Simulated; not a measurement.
**CHAlP+ (triplet): one geometry, many settings**

What do other methods and options give for CHAlP+ (triplet) at this geometry, and how long do they take?

The runs use an electronic-structure code, Gaussian basis; the settings change from run to run.

22 further runs of the same task are left out: 1 for a mislabelled method, 9 that didn't finish, 12 set aside as unsound or not needed.

### Step 1. What is computed

The geometry is a PBE0/def2-TZVP stationary point (not a proven minimum) of the parent state, kept for this charge and spin.

4 atoms, charge 1, spin multiplicity 3.

Atoms are counted from 1 here; the program's logs count them from 0.

Bond lengths: Al1–C2 1.972 Å, C2–P3 1.632 Å, P3–H4 1.441 Å. Angles: Al1–C2–P3 164.0°, C2–P3–H4 99.2°.

### Step 2. BCCD(T)/def2-SVP

in.yaml

```yaml
crystal:
  periodic: [false, false, false]
  atoms:
    - {symbol: Al, position_ang: [0.000000, -0.002732, 1.946277]}
    - {symbol: C, position_ang: [0.000000, 0.186892, -0.016162]}
    - {symbol: P, position_ang: [0.000000, -0.110635, -1.620581]}
    - {symbol: H, position_ang: [0.000000, 1.245911, -2.107227]}
basis:
  gaussian: {orbitals: def2-SVP, point_charges: [{charge: 0.50, position_ang: [3.025, 0.715, 0.494]}]}
total_charge: 1
magnetization: {spin_polarized: false, initial_magnetization: 2}
hamiltonian: {xc: {name: PBE0}}
correlation: {method: bccd_t, electrons: outside_noble_gas}
output: {forces: true}
```

Launch:

```bash
> dft run in.yaml --threads 1 --pin off --events-out ev --progress --plain --max-ram 2393MiB
```

Log, shortened:

```text
Functional definition: PBE0
  name "PBE0"
  cite "Adamo & Barone, J. Chem. Phys. 110, 6158 (1999) doi:10.1063/1.478522"
  cite "Perdew, Burke & Ernzerhof, Phys. Rev. Lett. 77, 3865 (1996) doi:10.1103/PhysRevLett.77.3865"
  parent pbe
[...]
514 factors; integrals over basis functions are off by at most 1.1e-3 eV
[...]
mean field -16911.78799811 eV, -621.4967457090 hartree, gradient 9.1e-6 eV, S^2 2.000000; 0 other end points of the search recorded, 0 dependent functions left out
[...]
11 core orbitals not correlated: weight in the atoms' cores, before any rotation towards them, 1.000 or more for the frozen orbitals, at most 0.000 for the correlated occupied ones
reference -16882.75637463 eV, -620.4298532245 hartree; 7, 5 occupied and 37, 39 virtual orbitals, 514 factors
second order -7.40887887 eV of doubles, -0.36350301 eV of singles
cycle   1  -7.61844435 eV  change    1.6e-1 eV  update   1.1e-1
[...]
cycle  20  -8.03544346 eV  change   -3.5e-7 eV  update   7.4e-7
perturbative correction -0.43996785 eV, -0.0161685203 hartree
[...]
Total energy: -16891.23178595 eV, -620.7413188454 hartree
Atom 0 at     0.000000    -0.002732     1.946277 Å, force    -0.490750     0.049250    -1.317799 eV/Å
Atom 1 at     0.000000     0.186892    -0.016162 Å, force     0.334970     0.035397     2.353844 eV/Å
Atom 2 at     0.000000    -0.110635    -1.620581 Å, force    -0.123693    -0.149946    -0.867939 eV/Å
Atom 3 at     0.000000     1.245911    -2.107227 Å, force    -0.026643    -0.021745     0.014613 eV/Å
Dipole moment:    -0.186994     0.005793     1.047264 e Å
```

Wall time 7 s (1 thread of AMD EPYC 9R45, shared host); peak memory 0.27 GiB.

From the report: correlation -8.4754 eV; largest double amplitude 0.06.

### Step 3. CCSD(T) on UHF/def2-mTZVP

in.yaml

```yaml
crystal:
  periodic: [false, false, false]
  atoms:
    - {symbol: Al, position_ang: [0.000000, -0.002732, 1.946277]}
    - {symbol: C, position_ang: [0.000000, 0.186892, -0.016162]}
    - {symbol: P, position_ang: [0.000000, -0.110635, -1.620581]}
    - {symbol: H, position_ang: [0.000000, 1.245911, -2.107227]}
basis:
  gaussian: {orbitals: def2-mTZVP}
total_charge: 1
magnetization: {spin_polarized: true, initial_magnetization: 2}
correlation: {method: ccsd_t, electrons: outside_noble_gas}
```

The command is unchanged.

Log, shortened:

```text
Functional definition: HF
  name "HF"
  cite "Fock, Z. Phys. 61, 126 (1930) doi:10.1007/BF01340294"
  parent pbe
[...]
578 factors; integrals over basis functions are off by at most 1.3e-3 eV
[...]
mean field -16891.78051734 eV, -620.7614843521 hartree, gradient 2.5e-6 eV, S^2 2.417576; 15 other end points of the search recorded, 0 dependent functions left out
determinant -16891.78051734 eV, -620.7614843521 hartree, with singles and doubles -16898.83956056 eV, -621.0208994057 hartree
determinant -16890.37732192 eV, -620.7099178716 hartree, with singles and doubles -16897.32371750 eV, -620.9651932008 hartree
determinant -16889.79130041 eV, -620.6883819783 hartree, with singles and doubles -16897.01198534 eV, -620.9537372552 hartree
determinant -16889.60803575 eV, -620.6816471265 hartree, with singles and doubles -16895.93404046 eV, -620.9141235114 hartree
determinant -16889.30140198 eV, -620.6703785433 hartree, with singles and doubles -16896.33324961 eV, -620.9287941772 hartree
determinant -16889.25635727 eV, -620.6687231805 hartree, with singles and doubles -16895.75498567 eV, -620.9075433693 hartree
determinant -16889.21940651 eV, -620.6673652651 hartree, with singles and doubles -16896.79842846 eV, -620.9458891846 hartree
determinant -16888.78429095 eV, -620.6513750634 hartree, with singles and doubles -16895.86387856 eV, -620.9115451091 hartree
11 core orbitals not correlated: weight in the atoms' cores, before any rotation towards them, 1.000 or more for the frozen orbitals, at most 0.000 for the correlated occupied ones
reference -16891.78051734 eV, -620.7614843521 hartree; 7, 5 occupied and 48, 50 virtual orbitals, 578 factors
second order -5.84590916 eV of doubles, -0.00000000 eV of singles
cycle   1  -7.04777582 eV  change   -1.7e-1 eV  update   2.6e-2
[...]
cycle  12  -7.09132488 eV  change    3.5e-6 eV  update   7.4e-6
perturbative correction -0.39673814 eV, -0.0145798576 hartree
Total energy: -16899.26858036 eV, -621.0366655926 hartree
```

It took 13 s on 1 thread of AMD EPYC 9R45, shared host.

From the report: ⟨S²⟩ of the determinant 2.418 (pure triplet: 2.00); correlation -7.4881 eV; T1 0.068; largest double amplitude 0.10.

### Step 4. CCSDT on ROHF/6-31G

Changes to in.yaml since step 3:

```diff
@@ -8,5 +8,7 @@
 basis:
-  gaussian: {orbitals: def2-mTZVP}
+  gaussian: {orbitals: 6-31G}
 total_charge: 1
-magnetization: {spin_polarized: true, initial_magnetization: 2}
-correlation: {method: ccsd_t, electrons: outside_noble_gas}
+magnetization: {spin_polarized: false, initial_magnetization: 2}
+hamiltonian: {pseudopotentials: {relativity: none}}
+correlation: {method: ccsdt, electrons: outside_noble_gas}
+output: {forces: true}
```

The command is unchanged.

Log, shortened:

```text
Functional definition: HF
  name "HF"
  cite "Fock, Z. Phys. 61, 126 (1930) doi:10.1007/BF01340294"
  parent pbe
[...]
781 factors; integrals over basis functions are off by at most 2.1e-7 eV
[...]
mean field -16888.28922852 eV, -620.6331818545 hartree, gradient 4.2e-6 eV, S^2 2.000000; 13 other end points of the search recorded, 0 dependent functions left out
[...]
determinant -16888.28922852 eV, -620.6331818545 hartree, with singles and doubles -16893.35871701 eV, -620.8194821202 hartree
determinant -16886.89196224 eV, -620.5818332660 hartree, with singles and doubles -16891.39472993 eV, -620.7473069265 hartree
determinant -16886.44772258 eV, -620.5655077593 hartree, with singles and doubles -16891.67109544 eV, -620.7574631713 hartree
determinant -16885.96547220 eV, -620.5477853848 hartree, with singles and doubles -16890.52112963 eV, -620.7152027076 hartree
[...]
11 core orbitals not correlated: weight in the atoms' cores, before any rotation towards them, 1.000 or more for the frozen orbitals, at most 0.000 for the correlated occupied ones
reference -16888.28922852 eV, -620.6331818545 hartree; 7, 5 occupied and 19, 21 virtual orbitals, 781 factors
second order -4.19145686 eV of doubles, -0.06932549 eV of singles
cycle   1  -4.51928420 eV  change   -2.6e-1 eV  update   1.2e-1
[...]
cycle  24  -5.33346726 eV  change    6.9e-7 eV  update   7.2e-7
[...]
Total energy: -16893.62269578 eV, -620.8291831612 hartree
Atom 0 at     0.000000    -0.002732     1.946277 Å, force     0.000000     0.087657    -0.682040 eV/Å
Atom 1 at     0.000000     0.186892    -0.016162 Å, force     0.000000     0.290680     3.400864 eV/Å
Atom 2 at     0.000000    -0.110635    -1.620581 Å, force    -0.000000    -0.948520    -2.396903 eV/Å
Atom 3 at     0.000000     1.245911    -2.107227 Å, force    -0.000000     0.570183    -0.321921 eV/Å
Dipole moment:     0.000000     0.096185     1.082301 e Å
```

It took 23 s on 1 thread of AMD EPYC 9R45, shared host; peak memory 0.47 GiB.

From the report: correlation -5.3335 eV; T1 0.056; largest double amplitude 0.11.

### Step 5. CCSDTQ on UHF/STO-3G

in.yaml

```yaml
crystal:
  periodic: [false, false, false]
  atoms:
    - {symbol: Al, position_ang: [0.000000, -0.002732, 1.946277]}
    - {symbol: C, position_ang: [0.000000, 0.186892, -0.016162]}
    - {symbol: P, position_ang: [0.000000, -0.110635, -1.620581]}
    - {symbol: H, position_ang: [0.000000, 1.245911, -2.107227]}
basis:
  gaussian: {orbitals: STO-3G}
total_charge: 1
magnetization: {spin_polarized: true, initial_magnetization: 2}
correlation: {method: ccsdtq, electrons: outside_noble_gas}
accuracy: high
```

Same command.

Log, shortened:

```text
Functional definition: HF
  name "HF"
  cite "Fock, Z. Phys. 61, 126 (1930) doi:10.1007/BF01340294"
  parent pbe
[...]
425 factors; integrals over basis functions are off by at most 2.5e-9 eV
[...]
mean field -16698.39224311 eV, -613.6545963575 hartree, gradient 2.7e-8 eV, S^2 2.662023; 10 other end points of the search recorded, 0 dependent functions left out
determinant -16698.39224311 eV, -613.6545963575 hartree, with singles and doubles -16701.75889804 eV, -613.7783186443 hartree
determinant -16696.64816043 eV, -613.5905025014 hartree, with singles and doubles -16699.97483440 eV, -613.7127555148 hartree
determinant -16695.58929101 eV, -613.5515897678 hartree, with singles and doubles -16698.16555322 eV, -613.6462656577 hartree
determinant -16695.27809450 eV, -613.5401535069 hartree, with singles and doubles -16698.44259927 eV, -613.6564469121 hartree
determinant -16695.16551196 eV, -613.5360161750 hartree, with singles and doubles -16698.45006062 eV, -613.6567211119 hartree
determinant -16695.02033904 eV, -613.5306811685 hartree, with singles and doubles -16699.06435902 eV, -613.6792961617 hartree
11 core orbitals not correlated: weight in the atoms' cores, before any rotation towards them, 1.000 or more for the frozen orbitals, at most 0.000 for the correlated occupied ones
reference -16698.39224311 eV, -613.6545963575 hartree; 7, 5 occupied and 6, 8 virtual orbitals, 425 factors
second order -1.94614836 eV of doubles, -0.00000000 eV of singles
cycle   1  -2.42136425 eV  change   -4.8e-1 eV  update   1.0e-1
[...]
cycle  49  -3.58940822 eV  change  -5.6e-10 eV  update  9.2e-10
Total energy: -16701.98165133 eV, -613.7865046766 hartree
```

Run time: 63 s. Hardware: 1 thread of AMD EPYC 9R45, shared host; peak memory 0.9 GiB.

From the report: ⟨S²⟩ of the determinant 2.662 (pure triplet: 2.00); correlation -3.5894 eV; T1 0.081; largest double amplitude 0.20. The determinant is far from a pure spin state, so its energy mixes those of several spin states (harmless only where they are near-degenerate, as at dissociation).

### Step 6. The runs in one table

```csv
level,correlated,functions,energy (eV),time
"BCCD(T)/def2-SVP (beside a point charge, on PBE0 orbitals)",outside noble gas,55,-16891.2318,7 s
CCSD(T) on UHF/def2-mTZVP,outside noble gas,66,-16899.2686,13 s
CCSDT on ROHF/6-31G,outside noble gas,37,-16893.6227,23 s
CCSDTQ on UHF/STO-3G,outside noble gas,24,-16701.9817,63 s
```

### Step 7. Results

| quantity | value |
| --- | --- |
| runs | 4 |
| quickest | BCCD(T)/def2-SVP (beside a point charge, on PBE0 orbitals), 7 s |
| slowest | CCSDTQ on UHF/STO-3G, 63 s |

Total energies in different bases, with other cores or another treatment of relativity can't be set against each other. CCSDTQ on UHF/STO-3G took 9 times as long as BCCD(T)/def2-SVP (beside a point charge, on PBE0 orbitals); the jobs differ in more than the method.
